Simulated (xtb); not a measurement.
xtb input (GFN2-xTB):

```bash
xtb mol.xyz --gfn 2 --sp --chrg -1 --uhf 1
```
mol.xyz:
```
2

Li    -0.00000000    -0.00000000    -0.39768250
H      0.00000000     0.00000000     1.19304749
```

Output:

```
-----------------------------------------------------------
     |                   =====================                   |
     |                           x T B                           |
     |                   =====================                   |
     |                         S. Grimme                         |
     |          Mulliken Center for Theoretical Chemistry        |
     |                    University of Bonn                     |
      -----------------------------------------------------------

   xtb is free software: you can redistribute it and/or modify it under
   the terms of the GNU Lesser General Public License as published by
   the Free Software Foundation, either version 3 of the License, or
   (at your option) any later version.

   xtb is distributed in the hope that it will be useful,
   but WITHOUT ANY WARRANTY; without even the implied warranty of
   MERCHANTABILITY or FITNESS FOR A PARTICULAR PURPOSE.  See the
   GNU Lesser General Public License for more details.

   Cite this work as:
   * C. Bannwarth, E. Caldeweyher, S. Ehlert, A. Hansen, P. Pracht,
     J. Seibert, S. Spicher, S. Grimme, WIREs Comput. Mol. Sci., 2020, 11,
     e01493. DOI: 10.1002/wcms.1493

   for GFN2-xTB:
   * C. Bannwarth, S. Ehlert and S. Grimme., J. Chem. Theory Comput., 2019,
     15, 1652-1671. DOI: 10.1021/acs.jctc.8b01176
   for GFN1-xTB:
   * S. Grimme, C. Bannwarth, P. Shushkov, J. Chem. Theory Comput., 2017,
     13, 1989-2009. DOI: 10.1021/acs.jctc.7b00118
   for GFN0-xTB:
   * P. Pracht, E. Caldeweyher, S. Ehlert, S. Grimme, ChemRxiv, 2019, preprint.
     DOI: 10.26434/chemrxiv.8326202.v1
   for GFN-FF:
   * S. Spicher and S. Grimme, Angew. Chem. Int. Ed., 2020, 59, 15665-15673.
     DOI: 10.1002/anie.202004239

   for ALPB and GBSA implicit solvation:
   * S. Ehlert, M. Stahn, S. Spicher, S. Grimme, J. Chem. Theory Comput.,
     2021, 17, 4250-4261. DOI: 10.1021/acs.jctc.1c00471

   for ddCOSMO and CPCM-X implicit solvation:
   * M. Stahn, S. Ehlert, S. Grimme, J. Phys. Chem. A,
     2023, XX, XXXX-XXXX. DOI: 10.1021/acs.jpca.3c04382

   for DFT-D4:
   * E. Caldeweyher, C. Bannwarth and S. Grimme, J. Chem. Phys., 2017,
     147, 034112. DOI: 10.1063/1.4993215
   * E. Caldeweyher, S. Ehlert, A. Hansen, H. Neugebauer, S. Spicher,
     C. Bannwarth and S. Grimme, J. Chem. Phys., 2019, 150, 154122.
     DOI: 10.1063/1.5090222
   * E. Caldeweyher, J.-M. Mewes, S. Ehlert and S. Grimme, Phys. Chem. Chem. Phys.
     2020, 22, 8499-8512. DOI: 10.1039/D0CP00502A

   for sTDA-xTB:
   * S. Grimme and C. Bannwarth, J. Chem. Phys., 2016, 145, 054103.
     DOI: 10.1063/1.4959605

   in the mass-spec context:
   * V. Asgeirsson, C. Bauer and S. Grimme, Chem. Sci., 2017, 8, 4879.
     DOI: 10.1039/c7sc00601b
   * J. Koopman and S. Grimme, ACS Omega 2019, 4, 12, 15120-15133.
     DOI: 10.1021/acsomega.9b02011

   for metadynamics refer to:
   * S. Grimme, J. Chem. Theory Comput., 2019, 155, 2847-2862
     DOI: 10.1021/acs.jctc.9b00143

   for SPH calculations refer to:
   * S. Spicher and S. Grimme, J. Chem. Theory Comput., 2021, 17, 1701-1714
     DOI: 10.1021/acs.jctc.0c01306

   for ONIOM refer to:
   * C. Plett, A. Katbashev, S. Ehlert, S. Grimme, M. Bursch,
     Phys. Chem. Chem. Phys., 2023, 25, 17860-17868. DOI: 10.1039/D3CP02178E

   for DIPRO refer to:
   * J. Kohn, N. Gildemeister, S. Grimme, D. Fazzi, A. Hansen,
     J. Chem. Phys., 2023, just accepted.

   for PTB refer to:
   * S. Grimme, M. Mueller, A. Hansen, J. Chem. Phys., 2023, 158, 124111.
     DOI: 10.1063/5.0137838

   with help from (in alphabetical order)
   P. Atkinson, C. Bannwarth, F. Bohle, G. Brandenburg, E. Caldeweyher
   M. Checinski, S. Dohm, S. Ehlert, S. Ehrlich, I. Gerasimov, C. Hölzer
   A. Katbashev, J. Kohn, J. Koopman, C. Lavigne, S. Lehtola, F. März, M. Müller,
   F. Musil, H. Neugebauer, J. Pisarek, C. Plett, P. Pracht, F. Pultar,
   J. Seibert, P. Shushkov, S. Spicher, M. Stahn, M. Steiner, T. Strunk,
   J. Stückrath, T. Rose, and J. Unsleber

   ID    Z sym.   atoms
    1    3 Li     1
    2    1 H      2

           -------------------------------------------------
          |                Calculation Setup                |
           -------------------------------------------------

           -------------------------------------------------
          |                 G F N 2 - x T B                 |
           -------------------------------------------------

        Reference                      10.1021/acs.jctc.8b01176
      * Hamiltonian:
        H0-scaling (s, p, d)           1.850000    2.230000    2.230000
        zeta-weighting                 0.500000
      * Dispersion:
        s8                             2.700000
        a1                             0.520000
        a2                             5.000000
        s9                             5.000000
      * Repulsion:
        kExp                           1.500000    1.000000
        rExp                           1.000000
      * Coulomb:
        alpha                          2.000000
        third order                    shell-resolved
        anisotropic                    true
        a3                             3.000000
        a5                             4.000000
        cn-shift                       1.200000
        cn-exp                         4.000000
        max-rad                        5.000000

          ...................................................
          :                      SETUP                      :
          :.................................................:
          :  # basis functions                   5          :
          :  # atomic orbitals                   5          :
          :  # shells                            3          :
          :  # electrons                         3          :
          :  max. iterations                   250          :
          :  Hamiltonian                  GFN2-xTB          :
          :  restarted?                      false          :
          :  GBSA solvation                  false          :
          :  PC potential                    false          :
          :  electronic temp.          300.0000000     K    :
          :  accuracy                    1.0000000          :
          :  -> integral cutoff          0.2500000E+02      :
          :  -> integral neglect         0.1000000E-07      :
          :  -> SCF convergence          0.1000000E-05 Eh   :
          :  -> wf. convergence          0.1000000E-03 e    :
          :  Broyden damping             0.4000000          :
          :  net charge                         -1          :
          :  unpaired electrons                  1          :
          ...................................................

 iter      E             dE          RMSdq      gap      omega  full diag
   1     -0.8281004 -0.828100E+00  0.379E+01    2.30       0.0  T
   2     -0.8289521 -0.851738E-03  0.211E+01    2.20       1.0  T
   3     -0.8293293 -0.377156E-03  0.130E+00    2.03       1.0  T
   4     -0.8293484 -0.191353E-04  0.906E-01    2.04       1.0  T
   5     -0.8293494 -0.103560E-05  0.923E-02    2.07       1.0  T
   6     -0.8293495 -0.145265E-07  0.193E-02    2.07       3.7  T
   7     -0.8293495 -0.112621E-08  0.276E-03    2.07      25.6  T
   8     -0.8293495 -0.481915E-11  0.163E-04    2.07     433.3  T
   9     -0.8293495 -0.128342E-12  0.859E-06    2.07    8234.3  T

   *** convergence criteria satisfied after 9 iterations ***

         #    Occupation            Energy/Eh            Energy/eV
      -------------------------------------------------------------
         1        2.0000           -0.0959478              -2.6109
         2        1.0000            0.0682693               1.8577 (HOMO)
         3                          0.1444911               3.9318 (LUMO)
         4                          0.1444911               3.9318
         5                          0.5611776              15.2704
      -------------------------------------------------------------
                  HL-Gap            0.0762218 Eh            2.0741 eV
             Fermi-level            0.0462705 Eh            1.2591 eV

 SCC (total)                   0 d,  0 h,  0 min,  0.007 sec
 SCC setup                      ...        0 min,  0.000 sec (  2.608%)
 Dispersion                     ...        0 min,  0.000 sec (  0.423%)
 classical contributions        ...        0 min,  0.000 sec (  0.316%)
 integral evaluation            ...        0 min,  0.000 sec (  1.667%)
 iterations                     ...        0 min,  0.001 sec ( 16.800%)
 molecular gradient             ...        0 min,  0.005 sec ( 74.961%)
 printout                       ...        0 min,  0.000 sec (  2.701%)

         :::::::::::::::::::::::::::::::::::::::::::::::::::::
         ::                     SUMMARY                     ::
         :::::::::::::::::::::::::::::::::::::::::::::::::::::
         :: total energy              -0.827089537662 Eh    ::
         :: gradient norm              0.024646321846 Eh/a0 ::
         :: HOMO-LUMO gap              2.074099683683 eV    ::
         ::.................................................::
         :: SCC energy                -0.829349454264 Eh    ::
         :: -> isotropic ES            0.151820024340 Eh    ::
         :: -> anisotropic ES          0.003391038094 Eh    ::
         :: -> anisotropic XC          0.001138227492 Eh    ::
         :: -> dispersion             -0.001384059372 Eh    ::
         :: repulsion energy           0.002259916602 Eh    ::
         :: add. restraining           0.000000000000 Eh    ::
         :: total charge              -1.000000000000 e     ::
         :::::::::::::::::::::::::::::::::::::::::::::::::::::

           -------------------------------------------------
          |                Property Printout                |
           -------------------------------------------------

    * Orbital Energies and Occupations

         #    Occupation            Energy/Eh            Energy/eV
      -------------------------------------------------------------
         1        2.0000           -0.0959478              -2.6109
         2        1.0000            0.0682693               1.8577 (HOMO)
         3                          0.1444911               3.9318 (LUMO)
         4                          0.1444911               3.9318
         5                          0.5611776              15.2704
      -------------------------------------------------------------
                  HL-Gap            0.0762218 Eh            2.0741 eV
             Fermi-level            0.0462705 Eh            1.2591 eV

     #   Z          covCN         q      C6AA      α(0)
     1   3 Li       0.803    -0.331    73.015    26.954
     2   1 H        0.803    -0.669   515.950    35.683

 Mol. C6AA /au·bohr⁶  :        870.373149
 Mol. C8AA /au·bohr⁸  :      20263.646805
 Mol. α(0) /au        :         62.637185

Wiberg/Mayer (AO) data.
largest (>0.10) Wiberg bond orders for each atom

 ---------------------------------------------------------------------------
     #   Z sym  total        # sym  WBO       # sym  WBO       # sym  WBO
 ---------------------------------------------------------------------------
     1   3 Li   0.552 --     2 H    0.552
     2   1 H    0.552 --     1 Li   0.552
 ---------------------------------------------------------------------------

Topologies differ in total number of bonds
Writing topology from bond orders to xtbtopo.mol

molecular dipole:
                 x           y           z       tot (Debye)
 q only:        0.000       0.000      -1.259
   full:        0.000       0.000      -0.396       1.005
molecular quadrupole (traceless):
                xx          xy          yy          xz          yz          zz
 q only:        1.793       0.000       1.793       0.000       0.000      -3.586
Note: The following floating-point exceptions are signalling: IEEE_DENORMAL
normal termination of xtb
  q+dip:        2.389       0.000       2.389       0.000       0.000      -4.778
   full:        4.337      -0.000       4.337       0.000       0.000      -8.673

           -------------------------------------------------
          | TOTAL ENERGY               -0.827089537662 Eh   |
          | GRADIENT NORM               0.024646321846 Eh/α |
          | HOMO-LUMO GAP               2.074099683683 eV   |
           -------------------------------------------------

------------------------------------------------------------------------
------------------------------------------------------------------------
 total:
 SCF:
```
